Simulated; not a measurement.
# Enthalpy of formation of some carbides

Method: PBEsol-D3(BJ) (plane waves, PAW; the unnamed code). References are measured values at room or unstated temperature, uncorrected unless marked, so that the deviations hold thermal and zero-point effects besides the level's error. The table is a random draw of 6 from 7 solids with such references.

Values in eV/atom.

| solid | reference | PBEsol-D3(BJ) | deviation (eV/atom) |
|---|---|---|---|
| hexagonal WC | -0.210 | -0.259 | -0.049 |
| rock-salt NbC | -0.733 | -0.644 | +0.089 |
| rock-salt HfC | -1.171 | -1.050 | +0.121 |
| rock-salt ZrC | -1.019 | -0.973 | +0.046 |
| rock-salt TaC | -0.747 | -0.713 | +0.034 |
| Al4C3 (R-3m, No. 166) | -0.319 | -0.105 | +0.214 |

Over these 6 solids the mean deviation is +0.076 eV/atom, the mean absolute deviation 0.092 eV/atom (median 0.069 eV/atom), and the worst case Al4C3 (R-3m, No. 166) at +0.214 eV/atom; the value is above the reference in 5 of 6 cases. Over all 7, from unrounded values, the mean deviation is +0.064 eV/atom and the mean absolute deviation 0.081 eV/atom (median 0.048 eV/atom).

Spin–orbit coupling is left out, also for the solids with elements from indium on (hexagonal WC, rock-salt HfC, rock-salt TaC); its size isn't shown.

Formation is from the elements' reference phases, gases as molecules.

Differences are worked out from the printed values.

Each level is taken at its own relaxed cell. The unnamed code's density-functional and Hartree–Fock values are scalar-relativistic unless marked +SOC, with PAW data made under PBE.

The unnamed code's runs of these crystals have no spin polarisation.

Not in this set, of the carbides with a reference value in our tables and a result at some level: 14 for a reference of another kind, counted apart; 7 for no value at PBEsol-D3(BJ) (not run, a failed fit, an unstable or unbound cell, or a value held back for tests); 1 for sources at odds. These can be a level's best or worst cases. At least 3 more with a reference value are held back for tests. Solids without a released value at any level aren't counted. Sums of energies from LAMMPS, tight-binding programs and other DFT programs aren't taken. Layered and molecular crystals are counted apart.

References as tabulated in Wang et al. (2021), doi:10.1038/s41598-021-94550-5.
